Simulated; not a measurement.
# The cluster ZrO2− (doublet): one molecule under many settings

How do the results and run time of the cluster ZrO2− (doublet) respond when the settings are drawn wide?

Computed with an electronic-structure code, Gaussian basis. Level: the settings change from run to run.

3 further runs of the same task are left out: 3 set aside as unsound or not needed. Runs told in other sessions of the task aren't counted.

### Step 1. The molecule

The structure was relaxed beforehand with PBE-D4 in a triple-zeta def2 set. Zr takes a core potential in def2 sets; no spin-orbit term is included.

3 atoms, charge -1, spin multiplicity 2.

Atoms are counted from 1 here; the program's logs count them from 0.

Bond lengths: Zr1–O2 1.818 Å, Zr1–O3 1.818 Å. Angles: O2–Zr1–O3 108.4°.

### Step 2. B97M-V/ANO-RCC-VTZP

File in.yaml:

```yaml
crystal:
  periodic: [false, false, false]
  atoms:
    - {symbol: Zr, position_ang: [0.026918, 0.569810, 0.421284]}
    - {symbol: O, position_ang: [1.254478, -0.770160, 0.364678]}
    - {symbol: O, position_ang: [-1.281396, 0.200350, -0.785962]}
basis:
  gaussian: {orbitals: ANO-RCC-VTZP}
total_charge: -1
magnetization: {spin_polarized: true, initial_magnetization: 1}
hamiltonian: {xc: {name: B97M-V}}
scf: {omitted_lower_state_checks: [starts]}
output: {forces: true}
```

Started as:

```bash
> dft run in.yaml --threads 4 --pin off --events-out ev --progress --plain --max-ram 3916MiB
```

Standard output, shortened:

```text
Functional definition: B97M-V
  name "B97M-V"
  cite "Mardirossian & Head-Gordon, J. Chem. Phys. 142, 074111 (2015) doi:10.1063/1.4907719"
  cite "Becke, J. Chem. Phys. 107, 8554 (1997) doi:10.1063/1.475007"
  cite "Vydrov & Van Voorhis, J. Chem. Phys. 133, 244103 (2010) doi:10.1063/1.3521275"
  # Of w^i u^j: cxij and so on, Table III.
[...]
  gx(w, u) = cx00 + cx01*u + cx02*u^2 + (cx10 + cx11*u)*w
  gss(w, u) = css00 + css02*u^2 + css10*w + (css32*w^3 + css42*w^4)*u^2
  gos(w, u) = cos00 + cos01*u + cos03*u^3 + cos10*w + cos32*w^3*u^2
[...]
      + integral(e_c_pw_mod_opposite_spin*gos(b97_w_opposite, b97_u_opposite)) + vv10(b, c)
[...]
985 factors; their error is unknown
[...]
mean field -101995.85839317 eV, -3748.2786606730 hartree, gradient 6.3e-5 eV, S^2 0.755844; 0 other end points of the search recorded, 0 dependent functions left out
[...]
reference -101995.85846811 eV, -3748.2786634272 hartree; 29, 28 occupied and 99, 100 virtual orbitals, 985 factors
Total energy: -101995.85846811 eV, -3748.2786634272 hartree
Relativity: scalar
Atom 0 at     0.026918     0.569810     0.421284 Å, force    -0.037252    -0.788567    -0.583020 eV/Å
Atom 1 at     1.254478    -0.770160     0.364678 Å, force    -0.470033     0.581299     0.069783 eV/Å
Atom 2 at    -1.281396     0.200350    -0.785962 Å, force     0.507285     0.207268     0.513237 eV/Å
Dipole moment:     0.028509     0.603485     0.446181 e Å
Checks for a lower state left out: starts
```

It took 20 s on 4 threads of Arm Neoverse N1, shared host.

Largest force 0.981 eV/Å, ⟨S²⟩ 0.756.

### Step 3. r2SCAN50/def2-mTZVP

Set apart from the defaults: coordinates scaled by 0.92.

File in.yaml:

```yaml
crystal:
  periodic: [false, false, false]
  atoms:
    - {symbol: Zr, position_ang: [0.024764, 0.524225, 0.387582]}
    - {symbol: O, position_ang: [1.154120, -0.708547, 0.335504]}
    - {symbol: O, position_ang: [-1.178884, 0.184322, -0.723085]}
basis:
  gaussian: {orbitals: def2-mTZVP}
total_charge: -1
magnetization: {spin_polarized: true, initial_magnetization: 1}
hamiltonian: {xc: {name: r2SCAN50}}
scf: {omitted_lower_state_checks: [starts]}
output: {forces: true}
```

Launched as before.

Standard output, shortened:

```text
Functional definition: r2SCAN50
  name "r2SCAN50"
  cite "Bursch, Neugebauer, Ehlert & Grimme, J. Chem. Phys. 156, 134105 (2022) doi:10.1063/5.0086040"
  cite "Furness, Kaplan, Ning, Perdew & Sun, J. Phys. Chem. Lett. 11, 8208 (2020) doi:10.1021/acs.jpclett.0c02405"
  cite "Furness, Kaplan, Ning, Perdew & Sun, J. Phys. Chem. Lett. 11, 9248 (2020) doi:10.1021/acs.jpclett.0c03077"
  parent r2scan
[...]
809 factors; integrals over basis functions are off by at most 3.4e-4 eV
[...]
mean field -5372.33292493 eV, -197.4295934932 hartree, gradient 6.1e-5 eV, S^2 0.752106; 0 other end points of the search recorded, 0 dependent functions left out
[...]
reference -5372.33294707 eV, -197.4295943069 hartree; 15, 14 occupied and 66, 67 virtual orbitals, 809 factors
Total energy: -5372.33294707 eV, -197.4295943069 hartree
Atom 0 at     0.024764     0.524225     0.387582 Å, force     0.309379     6.549182     4.842087 eV/Å
Atom 1 at     1.154120    -0.708547     0.335504 Å, force     4.368666    -5.005734    -0.368593 eV/Å
Atom 2 at    -1.178884     0.184322    -0.723085 Å, force    -4.678045    -1.543448    -4.473493 eV/Å
Dipole moment:     0.013605     0.288001     0.212931 e Å
Checks for a lower state left out: starts
```

Run time: 4.6 s. Hardware: 4 threads of Arm Neoverse N1, shared host.

Largest force 8.151 eV/Å, ⟨S²⟩ 0.752.

### Step 4. PBE0/def2-mTZVP

Options: multiplicity 4, restricted open-shell orbitals, a grid of angular degree 23, D3(BJ) dispersion.

File in.yaml:

```yaml
crystal:
  periodic: [false, false, false]
  atoms:
    - {symbol: Zr, position_ang: [0.026918, 0.569810, 0.421284]}
    - {symbol: O, position_ang: [1.254478, -0.770160, 0.364678]}
    - {symbol: O, position_ang: [-1.281396, 0.200350, -0.785962]}
basis:
  gaussian: {orbitals: def2-mTZVP, final_grid: {core_spheres: 8, valence_spheres: 7, degree: 23}}
total_charge: -1
magnetization: {spin_polarized: false, initial_magnetization: 3}
hamiltonian: {xc: {name: PBE0}, dispersion: d3bj}
scf: {omitted_lower_state_checks: [starts]}
output: {forces: true}
```

The command is unchanged.

Standard output, shortened:

```text
Functional definition: PBE0
  name "PBE0"
  cite "Adamo & Barone, J. Chem. Phys. 110, 6158 (1999) doi:10.1063/1.478522"
  cite "Perdew, Burke & Ernzerhof, Phys. Rev. Lett. 77, 3865 (1996) doi:10.1103/PhysRevLett.77.3865"
  parent pbe
[...]
688 factors; their error is unknown
[...]
mean field -5370.84955724 eV, -197.3750807360 hartree, gradient 4.9e-6 eV, S^2 3.750000; 0 other end points of the search recorded, 0 dependent functions left out
[...]
reference -5370.84958866 eV, -197.3750818908 hartree; 16, 13 occupied and 65, 68 virtual orbitals, 688 factors
Total energy: -5370.88675429 eV, -197.3764477025 hartree
Atom 0 at     0.026918     0.569810     0.421284 Å, force     0.069039     1.461450     1.080510 eV/Å
Atom 1 at     1.254478    -0.770160     0.364678 Å, force     1.056782    -1.148379    -0.045083 eV/Å
Atom 2 at    -1.281396     0.200350    -0.785962 Å, force    -1.125821    -0.313071    -1.035427 eV/Å
Dipole moment:    -0.003426    -0.072533    -0.053626 e Å
Checks for a lower state left out: starts
```

It took 1.9 s on 4 threads of Arm Neoverse N1, shared host.

Largest force 1.819 eV/Å.

### Step 5. All runs side by side

```tsv
level	charge	multiplicity	geometry	functions	energy (eV)	time
B97M-V/ANO-RCC-VTZP	-1	2	relaxed	128	-101995.858	20 s
r2SCAN50/def2-mTZVP	-1	2	scaled	81	-5372.333	4.6 s
PBE0/def2-mTZVP	-1	4	relaxed	81	-5370.887	1.9 s
```

### Step 6. Summary of results

| quantity | value |
| --- | --- |
| runs | 3 |
| quickest | PBE0/def2-mTZVP, 1.9 s |
| slowest | B97M-V/ANO-RCC-VTZP, 20 s |

In words: The runs differ in state or geometry as well as level, so their energies can't be set against each other. B97M-V/ANO-RCC-VTZP took 10 times as long as PBE0/def2-mTZVP. At the PBE-D4/def2-TZVPD geometry and in the same state, the sound runs without point charges leave forces up to 0.98 eV/Å (B97M-V/ANO-RCC-VTZP), against 8.2 eV/Å where the atoms were moved.
